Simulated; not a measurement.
**SiS (SMILES [Si-]#[S+]) at CCSDTQ/MINI**

Wanted: a geometry optimisation of SiS. 

The results are computed with an electronic-structure code.

10 further runs of the same task are left out: 4 for a known fault of the program, 1 that didn't finish, 5 set aside as unsound or not needed.

**Experimental background.**

Huber and Herzberg, Constants of Diatomic Molecules quotes, for the gas: bond length 1.92932 Å.

How close the calculation comes is told below.

### Step 1. The system as given

SiS: 2 atoms, total charge 0, spin state singlet. SMILES: `[Si-]#[S+]`. The bond length is the measured one. The run starts from this shape.

Bond lengths: Si1–S2 1.929 Å.

### Step 2. A geometry optimisation at CCSDTQ/MINI

molecule.yaml

```yaml
basis:
  gaussian:
    orbitals: MINI.json
crystal:
  periodic: [false, false, false]
  atoms:
    - symbol: Si
      position_ang: [0.000000, 0.000000, 0.000000]
    - symbol: S
      position_ang: [0.000000, 0.000000, 1.929321]
hamiltonian:
  pseudopotentials: {relativity: none}
correlation:
  method: ccsdtq
  electrons: outside_noble_gas
relax:
  escape_saddle: false
```

The basis set MINI is read from a file made from the Basis Set Exchange's data (not shown).

Run with:

```bash
dft run molecule.yaml --threads 1 --pin off --max-ram 2610MiB --events-out events.jsonl --progress --plain --runs-dir runs
```

Log:

```text
Warning: RAYON_NUM_THREADS=1 ignored (pool sized by the plan → 1); use --threads N
The last accepted step is kept in runs//last_step.txt (removed where the run ends without a failure and the disk answers)
[... 33 lines left out ...]
10 core orbitals not correlated: weight in the atoms' cores, before any rotation towards them, 1.000 or more for the frozen orbitals, at most 0.000 for the correlated occupied ones
[... 47 lines left out ...]
10 core orbitals not correlated: weight in the atoms' cores, before any rotation towards them, 1.000 or more for the frozen orbitals, at most 0.000 for the correlated occupied ones
[... 43 lines left out ...]
Total energy: -18586.07587318 eV, -683.0256902446 hartree
[... 2 lines left out ...]
Dipole moment:     0.000000    -0.000000    -0.320328 e Å
```

It took 8.1 s on 1 thread of Arm Neoverse V1, shared host; peak memory 0.12 GiB.

Step by step:

```tsv
step	energy from the first frame kept (eV)	largest force (eV/Å)
1	0.0000	7.4123
2	-0.7766	0.4368
3	-0.7823	0.0223
4	-0.7823	0.0006
```

After the run. Bond lengths: Si1–S2 2.178 Å.

### Step 3. Results

At CCSDTQ/MINI, 10 core orbitals frozen:

| quantity | value |
| --- | --- |
| total energy at the end | -683.02569 Eh |
| dipole moment (correlated density) | 1.54 D |
| correlation energy (10 core orbitals frozen) | -92.7 mEh |
| bond length | 2.178 Å |
| T1 diagnostic | 0.036 |

**Reading.** At the final geometry: Bond lengths: Si1–S2 2.178 Å. The restricted solution is unstable to spin breaking: an unrestricted one lies lower. The optimisation took 3 steps and changed the energy by -0.782 eV. The measured bond length is 1.929 Å (Huber and Herzberg, Constants of Diatomic Molecules); the computed value is 0.249 Å (13 %) too high.
